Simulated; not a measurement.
**MgSiH₂ (singlet): one geometry, many settings at distance Si1–H3 = 3.362 Å**

Aim: run MgSiH₂ (singlet) at one geometry under a spread of methods and options, and see what each costs and gives.

The runs use an electronic-structure code, Gaussian basis; the settings change from run to run.

38 further runs of the same task are left out: 16 for a known fault of the program, 18 that didn't finish, 4 set aside as unsound or not needed. Runs told in other sessions of the task aren't counted.

### 1 What is computed

The geometry derives from a PBE0/def2-TZVP stationary point (not a proven minimum). One bond is set to the value named and the two fragments are kept rigid.

4 atoms, charge 0, spin multiplicity 1.

Atoms are counted from 1 here; the program's logs count them from 0.

Bond lengths: Si1–Mg2 2.671 Å, Mg2–H4 1.719 Å. Angles: Si1–Mg2–H4 177.9°.

### 2 CCSDT on RHF/6-31G

in.yaml

```yaml
crystal:
  periodic: [false, false, false]
  atoms:
    - {symbol: Si, position_ang: [0.000000, -0.109657, 1.273786]}
    - {symbol: Mg, position_ang: [0.000000, -0.007880, -1.395166]}
    - {symbol: H, position_ang: [0.000000, 3.252326, 1.263049]}
    - {symbol: H, position_ang: [0.000000, -0.006798, -3.113781]}
basis:
  gaussian: {orbitals: 6-31G}
magnetization: {spin_polarized: false}
correlation: {method: ccsdt, electrons: outside_noble_gas, diis_vectors: 2}
accuracy: high
output: {forces: true}
```

Command:

```
dft run in.yaml --threads 1 --pin off --events-out ev --progress --plain --max-ram 2393MiB
```

The program printed, shortened:

```text
Functional definition: HF
  name "HF"
  cite "Fock, Z. Phys. 61, 126 (1930) doi:10.1007/BF01340294"
  parent pbe
[...]
640 factors; integrals over basis functions are off by at most 3.2e-9 eV
[...]
mean field -13317.49731097 eV, -489.4089992541 hartree, gradient 4.1e-8 eV, S^2 0.000000; 6 other end points of the search recorded, 0 dependent functions left out; unrestricted orbitals would lower it
determinant -13317.49731097 eV, -489.4089992541 hartree, with singles and doubles -13321.33987710 eV, -489.5502109550 hartree
determinant -13314.81366925 eV, -489.3103772403 hartree, with singles and doubles -13318.77633450 eV, -489.4560025020 hartree
determinant -13314.80790428 eV, -489.3101653815 hartree, with singles and doubles -13318.51573099 eV, -489.4464254997 hartree
[...]
unrestricted determinant -13319.66032228 eV, -489.4884884539 hartree, S^2 1.5530
10 core orbitals not correlated: weight in the atoms' cores, before any rotation towards them, 1.000 or more for the frozen orbitals, at most 0.000 for the correlated occupied ones
reference -13317.49731097 eV, -489.4089992541 hartree; 4, 4 occupied and 16, 16 virtual orbitals, 640 factors
second order -2.24762414 eV of doubles, -0.00000000 eV of singles
cycle   1  -2.68556065 eV  change   -7.6e-1 eV  update   1.5e-1
[...]
cycle  74  -3.99179611 eV  change  -8.6e-11 eV  update  7.5e-10
WARN: these amplitudes may be one of several solutions (largest doubles amplitude 0.58, level shift 1.95 eV)
[...]
Total energy: -13321.48910708 eV, -489.5556950555 hartree
Atom 0 at     0.000000    -0.109657     1.273786 Å, force    -0.000000     0.447965     0.507458 eV/Å
Atom 1 at     0.000000    -0.007880    -1.395166 Å, force     0.000000     0.056413    -0.068596 eV/Å
Atom 2 at     0.000000     3.252326     1.263049 Å, force     0.000000    -0.511068    -0.037528 eV/Å
Atom 3 at     0.000000    -0.006798    -3.113781 Å, force    -0.000000     0.006691    -0.401334 eV/Å
Dipole moment:    -0.000000    -0.136534     0.027144 e Å
```

Run time: 5.5 s. Hardware: 1 thread of Arm Neoverse V1, shared host.

From the report: correlation -3.9918 eV; T1 0.083; largest double amplitude 0.58. The report flags that the cluster equations may have other roots.

### 3 CCSD(T) on UHF/6-31G

in.yaml

```yaml
crystal:
  periodic: [false, false, false]
  atoms:
    - {symbol: Si, position_ang: [0.000000, -0.109657, 1.273786]}
    - {symbol: Mg, position_ang: [0.000000, -0.007880, -1.395166]}
    - {symbol: H, position_ang: [0.000000, 3.252326, 1.263049]}
    - {symbol: H, position_ang: [0.000000, -0.006798, -3.113781]}
basis:
  gaussian: {orbitals: 6-31G, point_charges: [{charge: -1.00, position_ang: [3.107, -0.311, 0.585]}]}
magnetization: {spin_polarized: true, initial_magnetization: 0}
hamiltonian: {pseudopotentials: {relativity: scalar}}
correlation: {method: ccsd_t, electrons: outside_noble_gas}
scf: {lower_state_search: full}
output: {forces: true}
```

Launched as before.

The program printed, shortened:

```text
Functional definition: HF
  name "HF"
  cite "Fock, Z. Phys. 61, 126 (1930) doi:10.1007/BF01340294"
  parent pbe
[...]
340 factors; integrals over basis functions are off by at most 2.3e-4 eV
[...]
mean field -13343.01942116 eV, -490.3469195042 hartree, gradient 2.6e-6 eV, S^2 1.126251; 23 other end points of the search recorded, 0 dependent functions left out
determinant -13343.01942116 eV, -490.3469195042 hartree, with singles and doubles -13344.79627071 eV, -490.4122175209 hartree
determinant -13343.00630634 eV, -490.3464375433 hartree, with singles and doubles -13344.80269641 eV, -490.4124536609 hartree
determinant -13342.36951863 eV, -490.3230360268 hartree, with singles and doubles -13344.15002266 eV, -490.3884683431 hartree
determinant -13342.14773847 eV, -490.3148857561 hartree, with singles and doubles -13343.91458218 eV, -490.3798160649 hartree
[...]
reference -13343.00630634 eV, -490.3464375433 hartree; 4, 4 occupied and 16, 16 virtual orbitals, 340 factors
second order -1.18561960 eV of doubles, -0.00000000 eV of singles
cycle   1  -1.88923775 eV  change   -9.6e-7 eV  update   6.2e-6
[...]
cycle   7  -1.88924065 eV  change    2.1e-7 eV  update   9.4e-8
perturbative correction -0.06673241 eV, -0.0024523708 hartree
[...]
Total energy: -13344.96227940 eV, -490.4183182276 hartree
Relativity: scalar
Atom 0 at     0.000000    -0.109657     1.273786 Å, force     0.511424     0.518874     0.322446 eV/Å
Atom 1 at     0.000000    -0.007880    -1.395166 Å, force     0.425043     0.050751     0.416815 eV/Å
Atom 2 at     0.000000     3.252326     1.263049 Å, force    -0.033742    -0.606186    -0.053107 eV/Å
Atom 3 at     0.000000    -0.006798    -3.113781 Å, force    -0.049303     0.005478    -0.579970 eV/Å
Dipole moment:     0.401043    -0.318418     0.174941 e Å
```

Wall time 4.6 s (1 thread of Arm Neoverse V1, shared host).

From the report: ⟨S²⟩ of the determinant 1.068 (pure singlet: 0.00); correlation -1.9560 eV; T1 0.083; largest double amplitude 0.14. The determinant of CCSD(T) (⟨S²⟩ 1.07) is far from a pure spin state, so its energy mixes those of several spin states; high orders of coupled cluster remove much of that, low ones don't.

### 4 CISD/cc-pVDZ

in.yaml

```yaml
crystal:
  periodic: [false, false, false]
  atoms:
    - {symbol: Si, position_ang: [0.000000, -0.109657, 1.273786]}
    - {symbol: Mg, position_ang: [0.000000, -0.007880, -1.395166]}
    - {symbol: H, position_ang: [0.000000, 3.252326, 1.263049]}
    - {symbol: H, position_ang: [0.000000, -0.006798, -3.113781]}
basis:
  gaussian: {orbitals: cc-pVDZ}
correlation: {active_space: {ras: {orbitals: [4, 0, 32], electrons: 8, max_holes: 2, max_particles: 2}, fixed_orbitals: true}}
scf: {lower_state_search: light}
output: {forces: true}
```

The command is unchanged.

The program printed, shortened:

```text
Functional definition: HF
  name "HF"
  cite "Fock, Z. Phys. 61, 126 (1930) doi:10.1007/BF01340294"
  parent pbe
[...]
436 factors; integrals over basis functions are off by at most 1.0e-3 eV
[...]
mean field -13318.86018013 eV, -489.4590837720 hartree, gradient 3.8e-6 eV, S^2 0.000000; 1 other end points of the search recorded, 0 dependent functions left out
reference -13318.86018013 eV, -489.4590837720 hartree; 14, 14 occupied and 32, 32 virtual orbitals, 436 factors
state -13323.29519794 eV, -489.6220676706 hartree
[...]
Total energy: -13323.29519794 eV, -489.6220676706 hartree
Atom 0 at     0.000000    -0.109657     1.273786 Å, force    -0.000000     1.029933     0.153715 eV/Å
Atom 1 at     0.000000    -0.007880    -1.395166 Å, force     0.000000     0.149464    -0.118692 eV/Å
Atom 2 at     0.000000     3.252326     1.263049 Å, force     0.000000    -1.168759    -0.099415 eV/Å
Atom 3 at     0.000000    -0.006798    -3.113781 Å, force     0.000000    -0.010638     0.064391 eV/Å
Dipole moment:    -0.000000    -0.412883    -0.049989 e Å
```

It took 1.2 s on 1 thread of Arm Neoverse V1, shared host.

From the report: 12,833 determinants.

### 5 HF/6-31G

in.yaml

```yaml
crystal:
  periodic: [false, false, false]
  atoms:
    - {symbol: Si, position_ang: [0.000000, -0.109657, 1.273786]}
    - {symbol: Mg, position_ang: [0.000000, -0.007880, -1.395166]}
    - {symbol: H, position_ang: [0.000000, 3.252326, 1.263049]}
    - {symbol: H, position_ang: [0.000000, -0.006798, -3.113781]}
basis:
  gaussian: {orbitals: 6-31G}
magnetization: {spin_polarized: true, initial_magnetization: 0}
hamiltonian: {xc: hf}
output: {forces: true, orbitals: {seedname: orbitals}}
```

Same command.

The program printed, shortened:

```text
Functional definition: HF
  name "HF"
  cite "Fock, Z. Phys. 61, 126 (1930) doi:10.1007/BF01340294"
  parent pbe
[...]
337 factors; integrals over basis functions are off by at most 2.3e-4 eV
[...]
mean field -13319.66018059 eV, -489.4884832467 hartree, gradient 2.1e-6 eV, S^2 1.552999; 14 other end points of the search recorded, 0 dependent functions left out
[...]
reference -13319.66018059 eV, -489.4884832467 hartree; 14, 14 occupied and 16, 16 virtual orbitals, 337 factors
WARN: the results are in doubt because the forces break the atoms' symmetry
Total energy: -13319.66018059 eV, -489.4884832467 hartree
Atom 0 at     0.000000    -0.109657     1.273786 Å, force     0.010356     0.120354    -0.014487 eV/Å
Atom 1 at     0.000000    -0.007880    -1.395166 Å, force    -0.027247    -0.024582     0.089705 eV/Å
Atom 2 at     0.000000     3.252326     1.263049 Å, force     0.000317    -0.114834    -0.005580 eV/Å
Atom 3 at     0.000000    -0.006798    -3.113781 Å, force     0.016574     0.019062    -0.069638 eV/Å
Dipole moment:    -0.007531    -0.003397    -0.113755 e Å
In doubt: the forces break the atoms' symmetry
```

Run time: 1.5 s. Hardware: 1 thread of Arm Neoverse V1, shared host.

From the report: ⟨S²⟩ of the determinant 1.553 (pure singlet: 0.00). The determinant of HF (⟨S²⟩ 1.55) is far from a pure spin state, so its energy mixes those of several spin states; that is harmless only where they are near-degenerate. The program marks this result as in doubt; its last lines say why.

### 6 CISDT/6-31G

Edit in.yaml of step 5 so:

```diff
@@ -9,4 +9,3 @@
   gaussian: {orbitals: 6-31G}
-magnetization: {spin_polarized: true, initial_magnetization: 0}
-hamiltonian: {xc: hf}
-output: {forces: true, orbitals: {seedname: orbitals}}
+correlation: {active_space: {ras: {orbitals: [4, 0, 16], electrons: 8, max_holes: 3, max_particles: 3}, fixed_orbitals: true}}
+scf: {lower_state_search: off}
```

Launched as before.

The program printed:

```text
Functional definition: HF
  name "HF"
  cite "Fock, Z. Phys. 61, 126 (1930) doi:10.1007/BF01340294"
  parent pbe
  exchange = exact_x
  correlation = 0
these checks for a lower state are left out or cut short: stability, starts, cluster_reference, orbital_swaps, neighbouring_geometries, increment
337 factors; integrals over basis functions are off by at most 2.3e-4 eV
mean field evaluation 1: about -13314.8734 eV, gradient 1.6e1 eV
mean field evaluation 2: about -13314.9051 eV, gradient 1.6e1 eV
mean field evaluation 4: about -13317.4437 eV, gradient 1.9e0 eV
mean field evaluation 8: about -13317.4972 eV, gradient 1.1e-3 eV
mean field -13317.49717134 eV, -489.4089941230 hartree, gradient 3.6e-6 eV, S^2 0.000000; 0 other end points of the search recorded, 0 dependent functions left out
reference -13317.49717134 eV, -489.4089941230 hartree; 14, 14 occupied and 16, 16 virtual orbitals, 337 factors
state -13321.01009569 eV, -489.5380917115 hartree
Total energy: -13321.01009569 eV, -489.5380917115 hartree
Checks for a lower state left out: stability, starts, cluster_reference, orbital_swaps, neighbouring_geometries, increment
```

It took 0.81 s on 1 thread of Arm Neoverse V1, shared host.

From the report: 56,545 determinants.

### 7 CCSDT/6-31++G**

in.yaml

```yaml
crystal:
  periodic: [false, false, false]
  atoms:
    - {symbol: Si, position_ang: [0.000000, -0.109657, 1.273786]}
    - {symbol: Mg, position_ang: [0.000000, -0.007880, -1.395166]}
    - {symbol: H, position_ang: [0.000000, 3.252326, 1.263049]}
    - {symbol: H, position_ang: [0.000000, -0.006798, -3.113781]}
basis:
  gaussian: {orbitals: "6-31++G**"}
magnetization: {spin_polarized: false}
hamiltonian: {xc: {name: B3LYP}, pseudopotentials: {relativity: scalar}}
correlation: {method: ccsdt, electrons: outside_noble_gas}
```

Launched as before.

The program printed, shortened:

```text
Functional definition: B3LYP
  name "B3LYP"
  cite "Stephens, Devlin, Chabalowski & Frisch, J. Phys. Chem. 98, 11623 (1994) doi:10.1021/j100096a001"
  cite "Becke, Phys. Rev. A 38, 3098 (1988) doi:10.1103/PhysRevA.38.3098"
  cite "Lee, Yang & Parr, Phys. Rev. B 37, 785 (1988) doi:10.1103/PhysRevB.37.785"
  cite "Vosko, Wilk & Nusair, Can. J. Phys. 58, 1200 (1980) doi:10.1139/p80-159"
[...]
875 factors; integrals over basis functions are off by at most 2.6e-7 eV
[...]
mean field -13371.33052058 eV, -491.3873332178 hartree, gradient 2.3e-6 eV, S^2 0.000000; 2 other end points of the search recorded, 0 dependent functions left out; unrestricted orbitals would lower it
[...]
unrestricted determinant -13342.68272473 eV, -490.3345461388 hartree, S^2 1.6737
10 core orbitals not correlated: weight in the atoms' cores, before any rotation towards them, 1.000 or more for the frozen orbitals, at most 0.000 for the correlated occupied ones
reference -13340.10905779 eV, -490.2399656233 hartree; 4, 4 occupied and 44, 44 virtual orbitals, 875 factors
second order -3.85317010 eV of doubles, -0.30151605 eV of singles
cycle   1  -4.37244034 eV  change   -7.8e-1 eV  update   1.4e-1
[...]
cycle  27  -5.62463292 eV  change   -5.8e-8 eV  update   2.6e-7
WARN: these amplitudes may be one of several solutions (largest doubles amplitude 0.51, level shift 2.15 eV)
Total energy: -13345.73369071 eV, -490.4466670705 hartree
Relativity: scalar
```

Run time: 11 s. Hardware: 1 thread of Arm Neoverse V1, shared host.

From the report: correlation -5.6246 eV; T1 0.048; largest double amplitude 0.51. The orbitals are Kohn-Sham ones, so correlation energy and T1 don't compare with those on Hartree-Fock orbitals. The report flags that the cluster equations may have other roots.

### 8 HF/6-31G

Edit in.yaml of step 7 so:

```diff
@@ -8,5 +8,6 @@
 basis:
-  gaussian: {orbitals: "6-31++G**"}
+  gaussian: {orbitals: 6-31G}
 magnetization: {spin_polarized: false}
-hamiltonian: {xc: {name: B3LYP}, pseudopotentials: {relativity: scalar}}
-correlation: {method: ccsdt, electrons: outside_noble_gas}
+hamiltonian: {xc: hf}
+scf: {lower_state_search: light}
+output: {forces: true, orbitals: {seedname: orbitals}}
```

Launched as before.

The program printed, shortened:

```text
Functional definition: HF
  name "HF"
  cite "Fock, Z. Phys. 61, 126 (1930) doi:10.1007/BF01340294"
  parent pbe
[...]
337 factors; integrals over basis functions are off by at most 2.3e-4 eV
[...]
mean field -13317.49717134 eV, -489.4089941230 hartree, gradient 1.6e-5 eV, S^2 0.000000; 0 other end points of the search recorded, 0 dependent functions left out
[...]
reference -13317.49717134 eV, -489.4089941230 hartree; 14, 14 occupied and 16, 16 virtual orbitals, 337 factors
Total energy: -13317.49717134 eV, -489.4089941230 hartree
Atom 0 at     0.000000    -0.109657     1.273786 Å, force     0.000000     1.499722     0.485072 eV/Å
Atom 1 at     0.000000    -0.007880    -1.395166 Å, force    -0.000000     0.367486    -0.261775 eV/Å
Atom 2 at     0.000000     3.252326     1.263049 Å, force     0.000000    -1.820536    -0.216894 eV/Å
Atom 3 at     0.000000    -0.006798    -3.113781 Å, force     0.000000    -0.046672    -0.006403 eV/Å
Dipole moment:    -0.000000    -1.031665    -0.205277 e Å
```

Run time: 0.33 s. Hardware: 1 thread of Arm Neoverse V1, shared host.

### 9 CCSD on UHF/6-31G

Edit in.yaml of step 8 so:

```diff
@@ -9,5 +9,5 @@
   gaussian: {orbitals: 6-31G}
-magnetization: {spin_polarized: false}
-hamiltonian: {xc: hf}
-scf: {lower_state_search: light}
-output: {forces: true, orbitals: {seedname: orbitals}}
+magnetization: {spin_polarized: true, initial_magnetization: 0}
+correlation: {method: ccsd, electrons: outside_noble_gas, diis_vectors: 2}
+accuracy: high
+scf: {lower_state_search: full}
```

Launched as before.

The program printed, shortened:

```text
Functional definition: HF
  name "HF"
  cite "Fock, Z. Phys. 61, 126 (1930) doi:10.1007/BF01340294"
  parent pbe
[...]
640 factors; integrals over basis functions are off by at most 3.2e-9 eV
[...]
mean field -13319.66032228 eV, -489.4884884539 hartree, gradient 2.0e-8 eV, S^2 1.553007; 37 other end points of the search recorded, 0 dependent functions left out
determinant -13319.66032228 eV, -489.4884884539 hartree, with singles and doubles -13321.32872875 eV, -489.5498012608 hartree
determinant -13319.60940670 eV, -489.4866173406 hartree, with singles and doubles -13321.25259432 eV, -489.5470033720 hartree
determinant -13319.60153510 eV, -489.4863280646 hartree, with singles and doubles -13321.24749621 eV, -489.5468160197 hartree
determinant -13319.46321753 eV, -489.4812449877 hartree, with singles and doubles -13321.22793707 eV, -489.5460972346 hartree
[...]
determinant -13319.50618580 eV, -489.4828240427 hartree, with singles and doubles -13321.37095446 eV, -489.5513530267 hartree
determinant -13317.49731097 eV, -489.4089992541 hartree, with singles and doubles -13321.33991085 eV, -489.5502121952 hartree
determinant -13317.49731097 eV, -489.4089992541 hartree, with singles and doubles -13321.31563676 eV, -489.5493201390 hartree
10 core orbitals not correlated: weight in the atoms' cores, before any rotation towards them, 1.000 or more for the frozen orbitals, at most 0.000 for the correlated occupied ones
reference -13319.66032228 eV, -489.4884884539 hartree; 4, 4 occupied and 16, 16 virtual orbitals, 640 factors
second order -1.06478907 eV of doubles, -0.00000000 eV of singles
cycle   1  -1.75504549 eV  change    1.2e-7 eV  update   7.5e-6
[...]
cycle 246  -1.75505418 eV  change   7.3e-10 eV  update  8.9e-10
WARN: the results are in doubt because among natural orbitals the method converges to other amplitudes
Total energy: -13321.41537646 eV, -489.5529855052 hartree
In doubt: among natural orbitals the method converges to other amplitudes
```

It took 14 s on 1 thread of Arm Neoverse V1, shared host.

From the report: ⟨S²⟩ of the determinant 1.553 (pure singlet: 0.00); correlation -1.7551 eV; T1 0.062; largest double amplitude 0.26. The determinant of CCSD (⟨S²⟩ 1.55) is far from a pure spin state, so its energy mixes those of several spin states; that is harmless only where they are near-degenerate. Mind the lines of doubt at the end of the log.

### 10 CCSD(T) on RHF/def2-TZVP

in.yaml

```yaml
crystal:
  periodic: [false, false, false]
  atoms:
    - {symbol: Si, position_ang: [0.000000, -0.109657, 1.273786]}
    - {symbol: Mg, position_ang: [0.000000, -0.007880, -1.395166]}
    - {symbol: H, position_ang: [0.000000, 3.252326, 1.263049]}
    - {symbol: H, position_ang: [0.000000, -0.006798, -3.113781]}
basis:
  gaussian: {orbitals: def2-TZVP}
magnetization: {spin_polarized: false}
correlation: {method: ccsd_t, electrons: valence}
```

The command is unchanged.

The program printed, shortened:

```text
Functional definition: HF
  name "HF"
  cite "Fock, Z. Phys. 61, 126 (1930) doi:10.1007/BF01340294"
  parent pbe
[...]
597 factors; integrals over basis functions are off by at most 1.0e-3 eV
[...]
mean field -13319.02228883 eV, -489.4650411571 hartree, gradient 4.7e-6 eV, S^2 0.000000; 2 other end points of the search recorded, 0 dependent functions left out; unrestricted orbitals would lower it
[...]
determinant -13319.02228883 eV, -489.4650411571 hartree, with singles and doubles -13329.03562758 eV, -489.8330245688 hartree
determinant -13316.42157995 eV, -489.3694668683 hartree, with singles and doubles -13326.61372743 eV, -489.7440213799 hartree
[...]
unrestricted determinant -13321.20118194 eV, -489.5451140018 hartree, S^2 1.7475
6 core orbitals not correlated: weight in the atoms' cores, before any rotation towards them, 1.000 or more for the frozen orbitals, at most 0.000 for the correlated occupied ones
reference -13319.02228883 eV, -489.4650411571 hartree; 8, 8 occupied and 67, 67 virtual orbitals, 597 factors
second order -8.22932390 eV of doubles, -0.00000000 eV of singles
cycle   1  -8.99689640 eV  change   -8.9e-1 eV  update   1.8e-1
[...]
cycle  15  -10.01210566 eV  change    5.2e-6 eV  update   5.2e-6
perturbative correction -0.56134351 eV, -0.0206289935 hartree
WARN: these amplitudes may be one of several solutions (largest doubles amplitude 0.49, level shift 0.48 eV)
Total energy: -13329.59573800 eV, -489.8536082471 hartree
```

It took 13 s on 1 thread of Arm Neoverse V1, shared host.

From the report: correlation -10.5734 eV; T1 0.069; largest double amplitude 0.49. The report flags that the cluster equations may have other roots.

### 11 The runs in one table

Where basis and cores are those of an earlier FCI/6-31G run (-13321.5058 eV), and the records show the same count of frozen orbitals and kind of state, the miss against it is given; a blank cell means that this couldn't be shown. † marks a result that the program doubts.

| level | correlated | functions | energy (eV) | from FCI (meV) | time |
| --- | --- | --- | --- | --- | --- |
| CCSDT on RHF/6-31G † | outside noble gas | 30 | -13321.4891 | 16.7 | 5.5 s |
| CCSD(T) on UHF/6-31G (beside a point charge, relativity set) | outside noble gas | 30 | -13344.9623 |  | 4.6 s |
| CISD/cc-pVDZ | outside noble gas | 46 | -13323.2952 |  | 1.2 s |
| HF/6-31G † |  | 30 | -13319.6602 | 1845.7 | 1.5 s |
| CISDT/6-31G | outside noble gas | 30 | -13321.0101 | 495.8 | 0.81 s |
| CCSDT/6-31++G** (on B3LYP orbitals, relativity set) † | outside noble gas | 58 | -13345.7337 |  | 11 s |
| HF/6-31G |  | 30 | -13317.4972 | 4008.7 | 0.33 s |
| CCSD on UHF/6-31G † | outside noble gas | 30 | -13321.4154 | 90.5 | 14 s |
| CCSD(T) on RHF/def2-TZVP † | valence | 81 | -13329.5957 |  | 13 s |

### 12 Results

| quantity | value |
| --- | --- |
| runs | 9 |
| quickest | HF/6-31G, 0.33 s |
| slowest | CCSD on UHF/6-31G †, 14 s |

**Reading.** Total energies in different bases, with other cores or another treatment of relativity can't be set against each other. CCSD on UHF/6-31G † took 43 times as long as HF/6-31G; the jobs differ in more than the method. Among the correlated runs with a miss given, it spans +17 to +496 meV. Hartree-Fock, CASSCF and CASCI lack dynamic correlation by design.
